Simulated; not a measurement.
# CH4 (singlet): correlated methods under varied settings at scale of all distances = 1.138

Aim: run CH4 (singlet) at one geometry under a spread of methods and options, and see what each costs and gives.

Program: an electronic-structure code, Gaussian basis. Level of theory: the settings change from run to run. These are calculated values, not measurements.

16 further runs of the same task are left out: 2 for a known fault of the program, 12 that didn't finish, 2 set aside as unsound or not needed. Runs told in other sessions of the task aren't counted.

## (1) What is computed

The geometry derives from a PBE0/def2-TZVP stationary point (not a proven minimum). All distances are scaled together.

5 atoms, charge 0, spin multiplicity 1.

Atoms are counted from 1 here; the program's logs count them from 0.

Bond lengths: C1–H2 1.240 Å, C1–H3 1.240 Å, C1–H4 1.240 Å, C1–H5 1.240 Å. Angles: H2–C1–H3 109.5°, H2–C1–H4 109.5°, H2–C1–H5 109.5°, H3–C1–H4 109.5°, H3–C1–H5 109.5°, H4–C1–H5 109.5°.

Coordinates:

```csv
atom,x (Å),y (Å),z (Å)
C1,0.00000,0.00000,0.00000
H2,0.71471,0.71695,0.71605
H3,-0.71874,-0.71322,0.71574
H4,-0.71306,0.71485,-0.71978
H5,0.71710,-0.71858,-0.71202
```

## (2) CCSD on UHF/STO-3G

in.yaml reads:

```yaml
crystal:
  periodic: [false, false, false]
  atoms:
    - {symbol: C, position_ang: [0.000000, 0.000000, 0.000000]}
    - {symbol: H, position_ang: [0.714706, 0.716952, 0.716055]}
    - {symbol: H, position_ang: [-0.718739, -0.713221, 0.715745]}
    - {symbol: H, position_ang: [-0.713064, 0.714852, -0.719782]}
    - {symbol: H, position_ang: [0.717097, -0.718584, -0.712018]}
basis:
  gaussian: {orbitals: STO-3G}
magnetization: {spin_polarized: true, initial_magnetization: 0}
correlation: {method: ccsd, electrons: all}
accuracy: high
```

Command:

```
$ dft run in.yaml --threads 1 --pin off --events-out ev --progress --plain --max-ram 2393MiB
```

Log:

```text
Functional definition: HF
  name "HF"
  cite "Fock, Z. Phys. 61, 126 (1930) doi:10.1007/BF01340294"
  parent pbe
  exchange = exact_x
  correlation = 0
125 factors; integrals over basis functions are off by at most 8.6e-9 eV
mean field evaluation 1: about -1078.9743 eV, gradient 5.0e0 eV
mean field evaluation 2: about -1078.9942 eV, gradient 4.9e0 eV
mean field evaluation 4: about -1079.2276 eV, gradient 4.1e-1 eV
mean field evaluation 8: about -1079.2288 eV, gradient 8.8e-6 eV
mean field -1079.22877487 eV, -39.6609259491 hartree, gradient 1.3e-8 eV, S^2 0.000000; 0 other end points of the search recorded, 0 dependent functions left out
reference -1079.22877487 eV, -39.6609259491 hartree; 5, 5 occupied and 4, 4 virtual orbitals, 125 factors
second order -2.01954957 eV of doubles, -0.00000000 eV of singles
cycle   1  -2.54755289 eV  change   -5.3e-1 eV  update   5.7e-2
cycle   2  -2.85076552 eV  change   -3.0e-1 eV  update   2.3e-2
cycle   3  -2.86345062 eV  change   -1.3e-2 eV  update   3.6e-3
cycle   4  -2.86640361 eV  change   -3.0e-3 eV  update   1.1e-3
cycle   5  -2.86609951 eV  change    3.0e-4 eV  update   7.6e-5
cycle   6  -2.86615393 eV  change   -5.4e-5 eV  update   1.5e-5
cycle   7  -2.86615164 eV  change    2.3e-6 eV  update   2.2e-6
cycle   8  -2.86615114 eV  change    5.0e-7 eV  update   4.0e-7
cycle   9  -2.86615140 eV  change   -2.7e-7 eV  update   7.0e-8
cycle  10  -2.86615137 eV  change    3.7e-8 eV  update   1.4e-8
cycle  11  -2.86615147 eV  change   -1.0e-7 eV  update   4.4e-8
cycle  12  -2.86615151 eV  change   -4.5e-8 eV  update   1.6e-8
cycle  13  -2.86615151 eV  change   -1.0e-9 eV  update   2.7e-9
cycle  14  -2.86615151 eV  change   1.3e-11 eV  update  7.1e-10
Total energy: -1082.09492639 eV, -39.7662550744 hartree
```

It took 0.18 s on 1 thread of Arm Neoverse V2, shared host.

From the report: ⟨S²⟩ of the determinant 0.000 (pure singlet: 0.00); correlation -2.8662 eV; T1 0.002; largest double amplitude 0.09.

## (3) HF/6-31G

in.yaml, as its differences from that of step 2:

```diff
@@ -9,5 +9,6 @@
 basis:
-  gaussian: {orbitals: STO-3G}
+  gaussian: {orbitals: 6-31G, fitting: {mean_field: def2-universal-jkfit}, point_charges: [{charge: -1.00, position_ang: [4.977, 0.425, -0.721]}]}
 magnetization: {spin_polarized: true, initial_magnetization: 0}
-correlation: {method: ccsd, electrons: all}
-accuracy: high
+hamiltonian: {xc: hf}
+scf: {lower_state_search: light}
+output: {forces: true, orbitals: {seedname: orbitals}}
```

The command is unchanged.

Log:

```text
Functional definition: HF
  name "HF"
  cite "Fock, Z. Phys. 61, 126 (1930) doi:10.1007/BF01340294"
  parent pbe
  exchange = exact_x
  correlation = 0
147 factors; integrals over basis functions are off by at most 8.2e-2 eV
mean field evaluation 1: about -1091.5639 eV, gradient 8.1e0 eV
mean field evaluation 2: about -1091.9203 eV, gradient 2.7e0 eV
mean field evaluation 4: about -1091.9651 eV, gradient 4.2e-2 eV
mean field -1091.96515124 eV, -40.1289791475 hartree, gradient 1.9e-5 eV, S^2 0.000000; 0 other end points of the search recorded, 0 dependent functions left out
the calculation of the forces begins
reference -1091.96515124 eV, -40.1289791475 hartree; 5, 5 occupied and 12, 12 virtual orbitals, 147 factors
Total energy: -1091.96515124 eV, -40.1289791475 hartree
Atom 0 at     0.000000     0.000000     0.000000 Å, force     0.092453    -0.016407    -0.001559 eV/Å
Atom 1 at     0.714706     0.716952     0.716055 Å, force    -2.228212    -2.332234    -2.354454 eV/Å
Atom 2 at    -0.718739    -0.713221     0.715745 Å, force     2.182050     2.209783    -2.213122 eV/Å
Atom 3 at    -0.713064     0.714852    -0.719782 Å, force     2.198473    -2.228076     2.246445 eV/Å
Atom 4 at     0.717097    -0.718584    -0.712018 Å, force    -2.230380     2.370826     2.320192 eV/Å
Dipole moment:     0.089046     0.004447    -0.011926 e Å
```

Run time: 0.06 s. Hardware: 1 thread of Arm Neoverse V2, shared host.

From the report: ⟨S²⟩ of the determinant 0.000 (pure singlet: 0.00).

## (4) BCCD(T) on UHF/6-31G

in.yaml reads:

```yaml
crystal:
  periodic: [false, false, false]
  atoms:
    - {symbol: C, position_ang: [0.000000, 0.000000, 0.000000]}
    - {symbol: H, position_ang: [0.714706, 0.716952, 0.716055]}
    - {symbol: H, position_ang: [-0.718739, -0.713221, 0.715745]}
    - {symbol: H, position_ang: [-0.713064, 0.714852, -0.719782]}
    - {symbol: H, position_ang: [0.717097, -0.718584, -0.712018]}
basis:
  gaussian: {orbitals: 6-31G}
magnetization: {spin_polarized: true, initial_magnetization: 0}
hamiltonian: {pseudopotentials: {relativity: scalar}}
correlation: {method: bccd_t, electrons: valence, diis_vectors: 2}
scf: {lower_state_search: off}
output: {forces: true}
```

Launched as before.

Log:

```text
Functional definition: HF
  name "HF"
  cite "Fock, Z. Phys. 61, 126 (1930) doi:10.1007/BF01340294"
  parent pbe
  exchange = exact_x
  correlation = 0
these checks for a lower state are left out or cut short: starts, cluster_reference, orbital_swaps, neighbouring_geometries, increment
255 factors; integrals over basis functions are off by at most 2.5e-4 eV
mean field evaluation 1: about -1091.9310 eV, gradient 8.1e0 eV
mean field evaluation 2: about -1091.9256 eV, gradient 8.1e0 eV
mean field evaluation 4: about -1092.3231 eV, gradient 8.1e-1 eV
mean field evaluation 8: about -1092.3270 eV, gradient 1.6e-6 eV
mean field -1092.32696061 eV, -40.1422753967 hartree, gradient 2.5e-6 eV, S^2 0.000000; 0 other end points of the search recorded, 0 dependent functions left out
1 core orbitals not correlated: weight in the atoms' cores, before any rotation towards them, 1.000 or more for the frozen orbitals, at most 0.000 for the correlated occupied ones
reference -1092.32696061 eV, -40.1422753967 hartree; 4, 4 occupied and 12, 12 virtual orbitals, 255 factors
second order -2.98304393 eV of doubles, -0.00000000 eV of singles
cycle   1  -3.37433050 eV  change   -3.9e-1 eV  update   5.3e-2
cycle   2  -3.56803104 eV  change   -1.9e-1 eV  update   2.2e-2
cycle   3  -3.60729347 eV  change   -3.9e-2 eV  update   6.7e-3
cycle   4  -3.61074570 eV  change   -3.5e-3 eV  update   1.8e-3
cycle   5  -3.61109772 eV  change   -3.5e-4 eV  update   7.9e-4
cycle   6  -3.61075664 eV  change    3.4e-4 eV  update   2.3e-4
cycle   7  -3.61041673 eV  change    3.4e-4 eV  update   8.2e-5
cycle   8  -3.61030221 eV  change    1.1e-4 eV  update   2.9e-5
cycle   9  -3.61025071 eV  change    5.2e-5 eV  update   1.2e-5
cycle  10  -3.61022704 eV  change    2.4e-5 eV  update   6.1e-6
cycle  11  -3.61022075 eV  change    6.3e-6 eV  update   2.2e-6
perturbative correction -0.07088884 eV, -0.0026051167 hartree
the calculation of the forces begins
Total energy: -1096.00807020 eV, -40.2775536788 hartree
Relativity: scalar
Atom 0 at     0.000000     0.000000     0.000000 Å, force    -0.000000     0.000000    -0.000000 eV/Å
Atom 1 at     0.714706     0.716952     0.716055 Å, force    -1.810709    -1.816399    -1.814128 eV/Å
Atom 2 at    -0.718739    -0.713221     0.715745 Å, force     1.820926     1.806945    -1.813342 eV/Å
Atom 3 at    -0.713064     0.714852    -0.719782 Å, force     1.806549    -1.811078     1.823570 eV/Å
Atom 4 at     0.717097    -0.718584    -0.712018 Å, force    -1.816766     1.820532     1.803900 eV/Å
Dipole moment:     0.000000     0.000000     0.000000 e Å
Checks for a lower state left out: starts, cluster_reference, orbital_swaps, neighbouring_geometries, increment
```

It took 0.39 s on 1 thread of Arm Neoverse V2, shared host.

From the report: ⟨S²⟩ of the determinant 0.000 (pure singlet: 0.00); correlation -3.6811 eV; largest double amplitude 0.06.

## (5) CCSDT(Q)/6-31G

in.yaml, as its differences from that of step 4:

```diff
@@ -10,6 +10,4 @@
   gaussian: {orbitals: 6-31G}
-magnetization: {spin_polarized: true, initial_magnetization: 0}
-hamiltonian: {pseudopotentials: {relativity: scalar}}
-correlation: {method: bccd_t, electrons: valence, diis_vectors: 2}
-scf: {lower_state_search: off}
-output: {forces: true}
+magnetization: {spin_polarized: false}
+hamiltonian: {xc: {name: B3LYP}}
+correlation: {method: ccsdt_q, electrons: all, diis_vectors: 2}
```

The command is unchanged.

Log:

```text
Functional definition: B3LYP
  name "B3LYP"
  cite "Stephens, Devlin, Chabalowski & Frisch, J. Phys. Chem. 98, 11623 (1994) doi:10.1021/j100096a001"
  cite "Becke, Phys. Rev. A 38, 3098 (1988) doi:10.1103/PhysRevA.38.3098"
  cite "Lee, Yang & Parr, Phys. Rev. B 37, 785 (1988) doi:10.1103/PhysRevB.37.785"
  cite "Vosko, Wilk & Nusair, Can. J. Phys. 58, 1200 (1980) doi:10.1139/p80-159"
  parameter a0 = 0.2
  parameter ax = 0.72
  parameter ac = 0.81
  exchange = (1 - a0 - ax)*slater_x + ax*b88_x + a0*exact_x
  correlation = (1 - ac)*vwn_rpa_c + ac*lyp_c
392 factors; integrals over basis functions are off by at most 1.4e-7 eV
mean field evaluation 1: about -1098.9545 eV, gradient 3.0e1 eV
mean field evaluation 2: about -1098.9409 eV, gradient 3.0e1 eV
mean field evaluation 4: about -1101.2058 eV, gradient 1.1e0 eV
mean field evaluation 8: about -1101.2090 eV, gradient 1.1e-4 eV
mean field -1101.20900706 eV, -40.4686845832 hartree, gradient 7.3e-7 eV, S^2 0.000000; 0 other end points of the search recorded, 0 dependent functions left out
reference -1091.86483370 eV, -40.1252925458 hartree; 5, 5 occupied and 12, 12 virtual orbitals, 392 factors
second order -3.06518084 eV of doubles, -0.09047803 eV of singles
cycle   1  -3.48371930 eV  change   -3.4e-1 eV  update   5.9e-2
cycle   2  -3.71340819 eV  change   -2.3e-1 eV  update   2.4e-2
cycle   3  -3.79803615 eV  change   -8.5e-2 eV  update   9.5e-3
cycle   4  -3.79922206 eV  change   -1.2e-3 eV  update   2.1e-3
cycle   5  -3.79805600 eV  change    1.2e-3 eV  update   9.0e-4
cycle   6  -3.79828751 eV  change   -2.3e-4 eV  update   1.7e-4
cycle   7  -3.79832100 eV  change   -3.3e-5 eV  update   4.7e-5
cycle   8  -3.79835936 eV  change   -3.8e-5 eV  update   1.6e-5
cycle   9  -3.79835822 eV  change    1.1e-6 eV  update   5.6e-6
cycle  10  -3.79835685 eV  change    1.4e-6 eV  update   2.3e-6
cycle  11  -3.79835364 eV  change    3.2e-6 eV  update   8.5e-7
cycle  12  -3.79835311 eV  change    5.3e-7 eV  update   2.8e-7
perturbative correction -0.00272494 eV, -0.0001001396 hartree
Total energy: -1095.66591175 eV, -40.2649795876 hartree
```

It took 0.75 s on 1 thread of Arm Neoverse V2, shared host.

From the report: correlation -3.8011 eV; T1 0.006; largest double amplitude 0.06. The orbitals are Kohn-Sham ones, so correlation energy and T1 don't compare with those on Hartree-Fock orbitals.

(Continued in part 2 of 2.)
